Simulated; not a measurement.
Zinc-blende CdTe: LDA at its full settings (plane-wave cutoff 520 eV, 10×10×10 k mesh, Fermi–Dirac smearing 0.01 eV, scalar-relativistic PAW data made under PBE) and at cheaper ones, in a cell of 2 atoms with Γ-centred meshes.

```
level and setting            lattice constant a (Å)  bulk modulus B0 (GPa)
---------------------------  ----------------------  ---------------------
LDA                                  6.409                   46.2
LDA (4×4×4 k mesh)                   6.420                   45.8
```

Largest shifts from the full settings: lattice constant a +0.17 % (LDA (4×4×4 k mesh)), against a difference of -1.10 % of the full result from the reference 6.48 Å (measured, room temperature, no zero-point or thermal correction; as tabulated in Lucero et al. (2012), arXiv:1111.4515); bulk modulus -0.9 % (LDA (4×4×4 k mesh)), against a difference of +5.7 % of the full result from the reference 43.7 GPa (measured, room temperature, no zero-point or thermal correction, sources range from 42.0 to 43.7; as tabulated in Elmahjoubi et al. (2023), arXiv:2303.01780).

The program's density-functional and Hartree–Fock values are scalar-relativistic unless marked +SOC, with PAW data made under PBE.

Run with cheap settings on purpose, which may leave them unconverged: LDA (4×4×4 k mesh).

The program is a first-principles code.
